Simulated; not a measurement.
# C2H4S2: single points with varied inputs

Aim: run C2H4S2 under a spread of inputs, and see what each costs and gives.

Program: an electronic-structure code, Gaussian basis. Level of theory: the settings change from run to run. These are calculated values, not measurements.

### Step 1. The molecule

An earlier PBE0-D4 in a triple-zeta def2 set relaxation fixed the geometry.

SMILES `C1CSS1`, 8 atoms, charge 0, spin multiplicity 1.

Atoms are counted from 1 here; the program's logs count them from 0.

Bond lengths: C1–C2 1.523 Å, C1–S4 1.828 Å, C1–H5 1.090 Å, C1–H6 1.091 Å, C2–S3 1.828 Å, C2–H7 1.091 Å, C2–H8 1.090 Å, S3–S4 2.108 Å. Angles: C2–C1–S4 96.4°, C2–C1–H5 115.6°, C2–C1–H6 111.7°, S4–C1–H5 112.8°, S4–C1–H6 109.6°, H5–C1–H6 110.2°, C1–C2–S3 96.4°, C1–C2–H7 111.7°, C1–C2–H8 115.6°, S3–C2–H7 109.6°, S3–C2–H8 112.8°, H7–C2–H8 110.2°, C2–S3–S4 78.7°, C1–S4–S3 78.7°.

### Step 2. PBEsol/def2-mTZVPP

This run has density fitting with cc-pVTZ-jkfit.

File in.yaml:

```yaml
crystal:
  periodic: [false, false, false]
  atoms:
    - {symbol: C, position_ang: [-0.610853, 0.428202, -0.242119]}
    - {symbol: C, position_ang: [0.709102, -0.014899, 0.374511]}
    - {symbol: S, position_ang: [0.396042, -1.811723, 0.255953]}
    - {symbol: S, position_ang: [-0.877384, -1.071801, -1.251866]}
    - {symbol: H, position_ang: [-0.568149, 1.337929, -0.841573]}
    - {symbol: H, position_ang: [-1.399250, 0.508563, 0.508220]}
    - {symbol: H, position_ang: [1.558311, 0.250646, -0.257445]}
    - {symbol: H, position_ang: [0.884480, 0.315882, 1.398521]}
basis:
  gaussian: {orbitals: def2-mTZVPP, fitting: {mean_field: cc-pVTZ-jkfit}}
hamiltonian: {xc: {name: PBEsol}}
output: {forces: true}
```

Started as:

```console
dft run in.yaml --threads 2 --pin off --events-out ev --progress --plain --max-ram 4352MiB
```

Standard output, shortened:

```text
Functional definition: PBEsol
  name "PBEsol"
  cite "Perdew et al., Phys. Rev. Lett. 100, 136406 (2008) doi:10.1103/PhysRevLett.100.136406"
  cite "Perdew, Burke & Ernzerhof, Phys. Rev. Lett. 77, 3865 (1996) doi:10.1103/PhysRevLett.77.3865"
  parent pbesol
[...]
520 factors; integrals over basis functions are off by at most 1.2e-1 eV
[...]
mean field -23754.52450396 eV, -872.9626741257 hartree, gradient 5.9e-5 eV, S^2 0.000000; 0 other end points of the search recorded, 0 dependent functions left out
[...]
reference -23754.52453508 eV, -872.9626752691 hartree; 24, 24 occupied and 88, 88 virtual orbitals, 520 factors
Total energy: -23754.52453508 eV, -872.9626752691 hartree
Atom 0 at    -0.610853     0.428202    -0.242119 Å, force     0.192728     0.021317     0.137171 eV/Å
Atom 1 at     0.709102    -0.014899     0.374511 Å, force    -0.161377     0.156764    -0.076182 eV/Å
Atom 2 at     0.396042    -1.811723     0.255953 Å, force     0.294089    -0.628568     0.437001 eV/Å
Atom 3 at    -0.877384    -1.071801    -1.251866 Å, force    -0.425053    -0.115883    -0.691884 eV/Å
Atom 4 at    -0.568149     1.337929    -0.841573 Å, force     0.017140     0.324956    -0.217794 eV/Å
Atom 5 at    -1.399250     0.508563     0.508220 Å, force    -0.284128     0.027705     0.274436 eV/Å
Atom 6 at     1.558311     0.250646    -0.257445 Å, force     0.306059     0.097143    -0.231669 eV/Å
Atom 7 at     0.884480     0.315882     1.398521 Å, force     0.060541     0.116567     0.368921 eV/Å
Dipole moment:     0.086813     0.493807     0.169002 e Å
```

It took 1.3 s on 2 threads of Arm Neoverse V1, shared host.

Largest force 0.820 eV/Å, dipole 2.54 D.

### Step 3. PBE-QIDH/def2-mTZVPP

This run has the search for lower states set to off.

Edit in.yaml of step 2 so:

```diff
@@ -12,4 +12,4 @@
 basis:
-  gaussian: {orbitals: def2-mTZVPP, fitting: {mean_field: cc-pVTZ-jkfit}}
-hamiltonian: {xc: {name: PBEsol}}
-output: {forces: true}
+  gaussian: {orbitals: def2-mTZVPP}
+hamiltonian: {xc: {name: PBE-QIDH}}
+scf: {lower_state_search: off}
```

The command is unchanged.

Standard output, shortened:

```text
Functional definition: PBE-QIDH
  name "PBE-QIDH"
  cite "Brémond, Sancho-García, Pérez-Jiménez & Adamo, J. Chem. Phys. 141, 031101 (2014) doi:10.1063/1.4890314"
  cite "Perdew, Burke & Ernzerhof, Phys. Rev. Lett. 77, 3865 (1996) doi:10.1103/PhysRevLett.77.3865"
[...]
1028 factors; integrals over basis functions are off by at most 1.2e-3 eV
[...]
mean field -23788.19602018 eV, -874.2000795231 hartree, gradient 1.7e-6 eV, S^2 0.000000; 0 other end points of the search recorded, 0 dependent functions left out
12 core orbitals not correlated: weight in the atoms' cores, before any rotation towards them, 1.000 or more for the frozen orbitals, at most 0.000 for the correlated occupied ones
reference -23788.19602941 eV, -874.2000798625 hartree; 12, 12 occupied and 88, 88 virtual orbitals, 1028 factors
second order -17.93473428 eV of doubles, -0.00000000 eV of singles
Total energy: -23794.17427417 eV, -874.4197763052 hartree
Checks for a lower state left out: stability, starts, cluster_reference, orbital_swaps, neighbouring_geometries, increment
```

Wall time 1.5 s (2 threads of Arm Neoverse V1, shared host).

### Step 4. LC-wPBE/def2-TZVPD

Set apart from the defaults: high accuracy.

Edit in.yaml of step 3 so:

```diff
@@ -12,4 +12,4 @@
 basis:
-  gaussian: {orbitals: def2-mTZVPP}
-hamiltonian: {xc: {name: PBE-QIDH}}
-scf: {lower_state_search: off}
+  gaussian: {orbitals: def2-TZVPD}
+hamiltonian: {xc: {name: LC-wPBE}}
+accuracy: high
```

Same command.

Standard output, shortened:

```text
Functional definition: LC-wPBE
  name "LC-wPBE"
  cite "Vydrov & Scuseria, J. Chem. Phys. 125, 234109 (2006) doi:10.1063/1.2409292"
  cite "Heyd & Scuseria, J. Chem. Phys. 120, 7274 (2004) doi:10.1063/1.1668634"
  cite "Ernzerhof & Perdew, J. Chem. Phys. 109, 3313 (1998) doi:10.1063/1.476928"
  cite "Perdew, Burke & Ernzerhof, Phys. Rev. Lett. 77, 3865 (1996) doi:10.1103/PhysRevLett.77.3865"
  parent pbe
[...]
3294 factors; integrals over basis functions are off by at most 4.1e-9 eV
807 factors; integrals over basis functions are off by at most 2.1e-9 eV
[...]
mean field -23803.23880345 eV, -874.7528916120 hartree, gradient 4.7e-8 eV, S^2 0.000000; 0 other end points of the search recorded, 0 dependent functions left out
reference -23803.23880345 eV, -874.7528916121 hartree; 24, 24 occupied and 178, 178 virtual orbitals, 3294 factors
Total energy: -23803.23880345 eV, -874.7528916121 hartree
```

It took 17 s on 2 threads of Arm Neoverse V1, shared host; peak memory 1.2 GiB.

### Step 5. B3LYP5/aug-cc-pVDZ

Set apart from the defaults: charge +1, multiplicity 2.

Edit in.yaml of step 4 so:

```diff
@@ -12,4 +12,5 @@
 basis:
-  gaussian: {orbitals: def2-TZVPD}
-hamiltonian: {xc: {name: LC-wPBE}}
-accuracy: high
+  gaussian: {orbitals: aug-cc-pVDZ}
+total_charge: 1
+magnetization: {spin_polarized: true, initial_magnetization: 1}
+hamiltonian: {xc: {name: B3LYP5}}
```

Same command.

Standard output, shortened:

```text
Functional definition: B3LYP5
  name "B3LYP5"
  cite "Stephens, Devlin, Chabalowski & Frisch, J. Phys. Chem. 98, 11623 (1994) doi:10.1021/j100096a001"
  cite "Becke, Phys. Rev. A 38, 3098 (1988) doi:10.1103/PhysRevA.38.3098"
  cite "Lee, Yang & Parr, Phys. Rev. B 37, 785 (1988) doi:10.1103/PhysRevB.37.785"
  cite "Vosko, Wilk & Nusair, Can. J. Phys. 58, 1200 (1980) doi:10.1139/p80-159"
[...]
1412 factors; their error is unknown
[...]
mean field -23797.68433133 eV, -874.5487685264 hartree, gradient 8.5e-5 eV, S^2 0.753924; 0 other end points of the search recorded, 0 dependent functions left out
reference -23797.68460679 eV, -874.5487786497 hartree; 24, 23 occupied and 112, 113 virtual orbitals, 1412 factors
Total energy: -23797.68460679 eV, -874.5487786497 hartree
```

Run time: 6.5 s. Hardware: 2 threads of Arm Neoverse V1, shared host; peak memory 0.46 GiB.

⟨S²⟩ 0.754.

### Step 6. B97M-V/cc-pVTZ-DK

Edit in.yaml of step 5 so:

```diff
@@ -12,5 +12,4 @@
 basis:
-  gaussian: {orbitals: aug-cc-pVDZ}
-total_charge: 1
-magnetization: {spin_polarized: true, initial_magnetization: 1}
-hamiltonian: {xc: {name: B3LYP5}}
+  gaussian: {orbitals: cc-pVTZ-DK}
+hamiltonian: {xc: {name: B97M-V}}
+output: {forces: true}
```

The command is unchanged.

Standard output, shortened:

```text
Functional definition: B97M-V
  name "B97M-V"
  cite "Mardirossian & Head-Gordon, J. Chem. Phys. 142, 074111 (2015) doi:10.1063/1.4907719"
  cite "Becke, J. Chem. Phys. 107, 8554 (1997) doi:10.1063/1.475007"
  cite "Vydrov & Van Voorhis, J. Chem. Phys. 133, 244103 (2010) doi:10.1063/1.3521275"
  # Of w^i u^j: cxij and so on, Table III.
[...]
  gx(w, u) = cx00 + cx01*u + cx02*u^2 + (cx10 + cx11*u)*w
  gss(w, u) = css00 + css02*u^2 + css10*w + (css32*w^3 + css42*w^4)*u^2
  gos(w, u) = cos00 + cos01*u + cos03*u^3 + cos10*w + cos32*w^3*u^2
[...]
      + integral(e_c_pw_mod_opposite_spin*gos(b97_w_opposite, b97_u_opposite)) + vv10(b, c)
1110 factors; their error is unknown
[...]
mean field -23865.10720734 eV, -877.0265135192 hartree, gradient 3.4e-5 eV, S^2 0.000000; 0 other end points of the search recorded, 0 dependent functions left out
[...]
reference -23865.10725673 eV, -877.0265153342 hartree; 24, 24 occupied and 160, 160 virtual orbitals, 1110 factors
Total energy: -23865.10725673 eV, -877.0265153342 hartree
Relativity: scalar
Atom 0 at    -0.610853     0.428202    -0.242119 Å, force    -0.042857     0.198182     0.128322 eV/Å
Atom 1 at     0.709102    -0.014899     0.374511 Å, force     0.114763     0.210602     0.011630 eV/Å
Atom 2 at     0.396042    -1.811723     0.255953 Å, force     0.052711    -0.121321     0.137743 eV/Å
Atom 3 at    -0.877384    -1.071801    -1.251866 Å, force    -0.072692     0.008194    -0.176567 eV/Å
Atom 4 at    -0.568149     1.337929    -0.841573 Å, force    -0.019066    -0.182059     0.125564 eV/Å
Atom 5 at    -1.399250     0.508563     0.508220 Å, force     0.160356    -0.008250    -0.137962 eV/Å
Atom 6 at     1.558311     0.250646    -0.257445 Å, force    -0.168727    -0.039289     0.121730 eV/Å
Atom 7 at     0.884480     0.315882     1.398521 Å, force    -0.024489    -0.066059    -0.210460 eV/Å
Dipole moment:     0.081767     0.465100     0.159177 e Å
```

Run time: 14 s. Hardware: 2 threads of Arm Neoverse V1, shared host; peak memory 0.28 GiB.

Largest force 0.240 eV/Å, dipole 2.39 D.

### Step 7. wB97X/x2c-TZVPPall

Options: multiplicity 3, the search for lower states set to off.

Edit in.yaml of step 6 so:

```diff
@@ -12,4 +12,6 @@
 basis:
-  gaussian: {orbitals: cc-pVTZ-DK}
-hamiltonian: {xc: {name: B97M-V}}
+  gaussian: {orbitals: x2c-TZVPPall}
+magnetization: {spin_polarized: true, initial_magnetization: 2}
+hamiltonian: {xc: {name: wB97X}}
+scf: {lower_state_search: off}
 output: {forces: true}
```

Same command.

Standard output, shortened:

```text
Functional definition: wB97X
  name "wB97X"
  cite "Chai & Head-Gordon, J. Chem. Phys. 128, 084106 (2008) doi:10.1063/1.2834918"
  cite "Becke, J. Chem. Phys. 107, 8554 (1997) doi:10.1063/1.475007"
[...]
  # The coefficients of nought are those of the uniform gas.
[...]
      + exact_x_lr(omega)
[...]
      + integral(e_c_pw_opposite_spin*poly(b97_u_opposite, 1, cos1, cos2, cos3, cos4))
[...]
1204 factors; their error is unknown
251 factors; integrals over basis functions are off by at most 8.5e-6 eV
[...]
mean field -23868.02937088 eV, -877.1339010486 hartree, gradient 9.6e-6 eV, S^2 2.018650; 0 other end points of the search recorded, 0 dependent functions left out
[...]
reference -23868.02934492 eV, -877.1339000944 hartree; 25, 23 occupied and 177, 179 virtual orbitals, 1204 factors
Total energy: -23868.02934492 eV, -877.1339000944 hartree
Relativity: scalar
Atom 0 at    -0.610853     0.428202    -0.242119 Å, force     0.052474    -0.320333    -0.766220 eV/Å
Atom 1 at     0.709102    -0.014899     0.374511 Å, force    -0.228011    -0.678328     0.424464 eV/Å
Atom 2 at     0.396042    -1.811723     0.255953 Å, force     3.025729    -0.763635     2.847319 eV/Å
Atom 3 at    -0.877384    -1.071801    -1.251866 Å, force    -2.798326     2.057635    -2.404550 eV/Å
Atom 4 at    -0.568149     1.337929    -0.841573 Å, force    -0.056556    -0.065698     0.020478 eV/Å
Atom 5 at    -1.399250     0.508563     0.508220 Å, force     0.029569    -0.052787    -0.155758 eV/Å
Atom 6 at     1.558311     0.250646    -0.257445 Å, force    -0.060484    -0.123003     0.095636 eV/Å
Atom 7 at     0.884480     0.315882     1.398521 Å, force     0.035606    -0.053850    -0.061369 eV/Å
Dipole moment:     0.083733     0.476298     0.163007 e Å
Checks for a lower state left out: stability, starts, cluster_reference, orbital_swaps, neighbouring_geometries, increment
```

Wall time 13 s (2 threads of Arm Neoverse V1, shared host); peak memory 0.65 GiB.

Largest force 4.224 eV/Å, dipole 2.45 D, ⟨S²⟩ 2.019.

### Step 8. HSE06/pcseg-2

This run has multiplicity 3, D3(BJ) dispersion.

Edit in.yaml of step 7 so:

```diff
@@ -12,6 +12,5 @@
 basis:
-  gaussian: {orbitals: x2c-TZVPPall}
+  gaussian: {orbitals: pcseg-2}
 magnetization: {spin_polarized: true, initial_magnetization: 2}
-hamiltonian: {xc: {name: wB97X}}
-scf: {lower_state_search: off}
+hamiltonian: {xc: {name: HSE06}, dispersion: d3bj}
 output: {forces: true}
```

The command is unchanged.

Standard output, shortened:

```text
Functional definition: HSE06
  name "HSE06"
  cite "Heyd, Scuseria & Ernzerhof, J. Chem. Phys. 118, 8207 (2003) doi:10.1063/1.1564060"
  cite "Krukau, Vydrov, Izmaylov & Scuseria, J. Chem. Phys. 125, 224106 (2006) doi:10.1063/1.2404663"
  cite "Heyd & Scuseria, J. Chem. Phys. 120, 7274 (2004) doi:10.1063/1.1668634"
  cite "Ernzerhof & Perdew, J. Chem. Phys. 109, 3313 (1998) doi:10.1063/1.476928"
  cite "Perdew, Burke & Ernzerhof, Phys. Rev. Lett. 77, 3865 (1996) doi:10.1103/PhysRevLett.77.3865"
  parent pbe
[...]
  # The whole range is PBE's own exchange, as in plane waves. The composition of these papers is wPBEh.
[...]
1086 factors; their error is unknown
75 factors; integrals over basis functions are off by at most 3.4e-7 eV
[...]
mean field -23798.43895200 eV, -874.5765003245 hartree, gradient 3.2e-5 eV, S^2 2.011583; 0 other end points of the search recorded, 0 dependent functions left out
[...]
reference -23798.43899430 eV, -874.5765018792 hartree; 25, 23 occupied and 159, 161 virtual orbitals, 1086 factors
Total energy: -23798.57829411 eV, -874.5816210529 hartree
Atom 0 at    -0.610853     0.428202    -0.242119 Å, force     0.154981    -0.278300    -0.691724 eV/Å
Atom 1 at     0.709102    -0.014899     0.374511 Å, force    -0.304314    -0.571325     0.400975 eV/Å
Atom 2 at     0.396042    -1.811723     0.255953 Å, force     2.997176    -0.865350     2.849127 eV/Å
Atom 3 at    -0.877384    -1.071801    -1.251866 Å, force    -2.802272     1.974488    -2.469625 eV/Å
Atom 4 at    -0.568149     1.337929    -0.841573 Å, force    -0.072766    -0.034271    -0.012783 eV/Å
Atom 5 at    -1.399250     0.508563     0.508220 Å, force    -0.017558    -0.053238    -0.120390 eV/Å
Atom 6 at     1.558311     0.250646    -0.257445 Å, force    -0.012325    -0.116682     0.062276 eV/Å
Atom 7 at     0.884480     0.315882     1.398521 Å, force     0.057079    -0.055322    -0.017856 eV/Å
Dipole moment:     0.084633     0.481423     0.164760 e Å
```

Wall time 7.5 s (2 threads of Arm Neoverse V1, shared host); peak memory 0.53 GiB.

Largest force 4.225 eV/Å, dipole 2.48 D, ⟨S²⟩ 2.012.

### Step 9. BLYP/6-31G*

This run has atoms shaken by 0.03 Å.

File in.yaml:

```yaml
crystal:
  periodic: [false, false, false]
  atoms:
    - {symbol: C, position_ang: [-0.653490, 0.407804, -0.206704]}
    - {symbol: C, position_ang: [0.651765, -0.039393, 0.343263]}
    - {symbol: S, position_ang: [0.379982, -1.750147, 0.196767]}
    - {symbol: S, position_ang: [-0.850246, -1.034929, -1.246472]}
    - {symbol: H, position_ang: [-0.602495, 1.360695, -0.850906]}
    - {symbol: H, position_ang: [-1.380500, 0.476291, 0.517869]}
    - {symbol: H, position_ang: [1.581226, 0.260334, -0.248386]}
    - {symbol: H, position_ang: [0.910495, 0.339194, 1.392483]}
basis:
  gaussian: {orbitals: "6-31G*"}
hamiltonian: {xc: {name: BLYP}}
```

Same command.

Standard output:

```text
Functional definition: BLYP
  name "BLYP"
  cite "Becke, Phys. Rev. A 38, 3098 (1988) doi:10.1103/PhysRevA.38.3098"
  cite "Lee, Yang & Parr, Phys. Rev. B 37, 785 (1988) doi:10.1103/PhysRevB.37.785"
  parameter beta = 0.0042
  parameter a = 0.04918
  parameter b = 0.132
  parameter c = 0.2533
  parameter d = 0.349
  exchange = b88_x(beta = beta)
  correlation = lyp_c(a = a, b = b, c = c, d = d)
930 factors; their error is unknown
mean field evaluation 1: about -23799.9308 eV, gradient 5.1e1 eV
mean field evaluation 2: about -23785.9446 eV, gradient 8.7e1 eV
mean field evaluation 4: about -23806.1357 eV, gradient 3.1e0 eV
mean field evaluation 8: about -23806.1646 eV, gradient 1.1e-1 eV
mean field evaluation 16: about -23806.0914 eV, gradient 3.8e-4 eV
mean field -23806.09143190 eV, -874.8577237741 hartree, gradient 8.1e-5 eV, S^2 0.000000; 0 other end points of the search recorded, 0 dependent functions left out
reference -23806.09170205 eV, -874.8577337020 hartree; 24, 24 occupied and 52, 52 virtual orbitals, 930 factors
Total energy: -23806.09170205 eV, -874.8577337020 hartree
```

It took 0.95 s on 2 threads of Arm Neoverse V1, shared host.

### Step 10. revPBE0/x2c-TZVPPall

This run has finite nuclei, D3(BJ) with three-body dispersion.

File in.yaml:

```yaml
crystal:
  periodic: [false, false, false]
  atoms:
    - {symbol: C, position_ang: [-0.610853, 0.428202, -0.242119]}
    - {symbol: C, position_ang: [0.709102, -0.014899, 0.374511]}
    - {symbol: S, position_ang: [0.396042, -1.811723, 0.255953]}
    - {symbol: S, position_ang: [-0.877384, -1.071801, -1.251866]}
    - {symbol: H, position_ang: [-0.568149, 1.337929, -0.841573]}
    - {symbol: H, position_ang: [-1.399250, 0.508563, 0.508220]}
    - {symbol: H, position_ang: [1.558311, 0.250646, -0.257445]}
    - {symbol: H, position_ang: [0.884480, 0.315882, 1.398521]}
basis:
  gaussian: {orbitals: x2c-TZVPPall, nuclear_model: gaussian}
hamiltonian: {xc: {name: revPBE0}, dispersion: d3bjatm}
output: {forces: true}
```

Launched as before.

Standard output, shortened:

```text
Functional definition: revPBE0
  name "revPBE0"
  cite "Zhang & Yang, Phys. Rev. Lett. 80, 890 (1998) doi:10.1103/PhysRevLett.80.890"
  cite "Adamo & Barone, J. Chem. Phys. 110, 6158 (1999) doi:10.1063/1.478522"
  cite "Perdew, Burke & Ernzerhof, Phys. Rev. Lett. 77, 3865 (1996) doi:10.1103/PhysRevLett.77.3865"
[...]
1210 factors; their error is unknown
[...]
mean field -23866.70205701 eV, -877.0851231636 hartree, gradient 1.6e-5 eV, S^2 0.000000; 0 other end points of the search recorded, 0 dependent functions left out
[...]
reference -23866.70209003 eV, -877.0851243769 hartree; 24, 24 occupied and 178, 178 virtual orbitals, 1210 factors
Total energy: -23867.17432355 eV, -877.1024786388 hartree
Relativity: scalar
Atom 0 at    -0.610853     0.428202    -0.242119 Å, force    -0.089324     0.121581     0.012649 eV/Å
Atom 1 at     0.709102    -0.014899     0.374511 Å, force     0.123144     0.070554     0.053155 eV/Å
Atom 2 at     0.396042    -1.811723     0.255953 Å, force     0.034302    -0.110754     0.046032 eV/Å
Atom 3 at    -0.877384    -1.071801    -1.251866 Å, force    -0.061649    -0.044283    -0.099198 eV/Å
Atom 4 at    -0.568149     1.337929    -0.841573 Å, force     0.001479    -0.019288     0.010080 eV/Å
Atom 5 at    -1.399250     0.508563     0.508220 Å, force     0.021218    -0.003269    -0.018047 eV/Å
Atom 6 at     1.558311     0.250646    -0.257445 Å, force    -0.022987    -0.006710     0.014671 eV/Å
Atom 7 at     0.884480     0.315882     1.398521 Å, force    -0.006183    -0.007830    -0.019342 eV/Å
Dipole moment:     0.083076     0.472549     0.161726 e Å
```

Wall time 5 s (2 threads of Arm Neoverse V1, shared host); peak memory 0.5 GiB.

Largest force 0.152 eV/Å, dipole 2.43 D.

### Step 11. All runs side by side

```
               level  charge  multiplicity  geometry  functions  energy (eV)    time
  PBEsol/def2-mTZVPP       0             1   relaxed        112   -23754.525   1.3 s
PBE-QIDH/def2-mTZVPP       0             1   relaxed        112   -23794.174   1.5 s
  LC-wPBE/def2-TZVPD       0             1   relaxed        202   -23803.239    17 s
  B3LYP5/aug-cc-pVDZ       1             2   relaxed        136   -23797.685   6.5 s
   B97M-V/cc-pVTZ-DK       0             1   relaxed        184   -23865.107    14 s
  wB97X/x2c-TZVPPall       0             3   relaxed        202   -23868.029    13 s
       HSE06/pcseg-2       0             3   relaxed        184   -23798.578   7.5 s
         BLYP/6-31G*       0             1    shaken         76   -23806.092  0.95 s
revPBE0/x2c-TZVPPall       0             1   relaxed        202   -23867.174     5 s
```

### Step 12. What came out

```
                                         quantity                     value
                                             runs                         9
                                         quickest       BLYP/6-31G*, 0.95 s
                                          slowest  LC-wPBE/def2-TZVPD, 17 s
spread of total energies, same state and geometry                  112.6 eV
                  dipole, same state and geometry            2.39 to 2.54 D
```

LC-wPBE/def2-TZVPD took 18 times as long as BLYP/6-31G*. The jobs differ in tasks and options as well as level. Total energies at one charge and spin differ by 113 eV between levels, so only differences within one level mean anything. Some of these runs are scalar-relativistic and others not, which shifts the totals of all-electron atoms past neon by eV; core potentials, where a basis has them, take the core out of the total altogether. At the PBE0-D4/def2-TZVP geometry and in the same state, runs without warnings or point charges leave forces up to 0.82 eV/Å (PBEsol/def2-mTZVPP). At that geometry and state the dipole changes by 6 % between the lowest and highest value.
